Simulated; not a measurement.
System: zinc-blende ZnTe. Method: PBE0 (plane waves, PAW).

Numerical settings: plane-wave cutoff 460 eV, 8×8×8 k mesh, Fermi–Dirac smearing 0.01 eV, scalar-relativistic PAW data made under PBE.

The direct gap at Γ against volume; x = 100 ln(V/28.885 Å³). One gap is withheld.

| V (Å³/atom) | x | gap (eV) |
|---|---|---|
| 27.440 | -5.13 | ? |
| 28.039 | -2.97 | 2.932 |
| 28.885 | 0.00 | 2.770 |
| 29.607 | 2.47 | 2.637 |
| 30.329 | 4.88 | 2.509 |

### Question
Fit a straight line to the rows shown, give the volume deformation potential and predict the withheld gap.

### Answer
Means of the 4 rows: x̄ = 1.095, ȳ = 2.7120 eV. Σ(x − x̄)(y − ȳ) = -1.8293 and Σ(x − x̄)² = 33.940, so the slope is -0.0539 eV per unit of x, and dE_g/d ln V = -5.4 eV. At x = -5.13: 2.7120 + (-0.0539) × (-5.13 − (1.095)) = 3.048 eV. The run gives 3.052 eV, 0.004 eV above the line.

Measured, for comparison: band gap 2.43 eV (zero-point renormalisation of 40 meV (experimental, the table's column) added back, direct; as tabulated in Miglio et al. (2020), arXiv:2011.12765).

Spin–orbit coupling is not included; with these elements it can move the gap by several tenths of an eV or more.
